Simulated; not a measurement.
We consider rock-salt BaO, described by r²SCANh (plane waves, PAW).

Settings: plane-wave cutoff 600 eV, 8×8×8 k mesh, scalar-relativistic PAW data made under PBE.

Computed at the level's own relaxed cell.

Elastic tensor (GPa, Voigt notation, ions relaxed):

```
  133.4    49.2    49.2     0.0     0.0     0.0
   49.2   133.4    49.2     0.0     0.0     0.0
   49.2    49.2   133.4     0.0     0.0     0.0
    0.0     0.0     0.0    35.2     0.0     0.0
    0.0     0.0     0.0     0.0    35.2     0.0
    0.0     0.0     0.0     0.0     0.0    35.2
```

Worked from these constants: the tetragonal shear constant is C′ = (C11 − C12)/2 = 42.1 GPa against C44 = 35.2 GPa, so the C44 shear is the softer. The Zener ratio C44/C′ is 0.84 (1 for an isotropic solid), and the Cauchy pressure C12 − C44 is 14.0 GPa. With C11 + 2C12 = 231.8 GPa all three Born conditions hold; they don't test modes at the zone boundary.

Measured, for comparison: elastic constant C11 126 GPa, elastic constant C12 50.0 GPa, elastic constant C44 33.7 GPa (temperature not stated, not corrected to a static lattice; as tabulated in Oses et al. (2018), arXiv:1811.08464). Computed less measured: elastic constant C11 +6 %, elastic constant C12 -1.6 %, elastic constant C44 +4.5 %. A static lattice is as a rule a little smaller and stiffer than an uncorrected measurement, which can account for part of this in the elastic constant C11, elastic constant C44.

The computed numbers hold no vibrational or temperature effects.
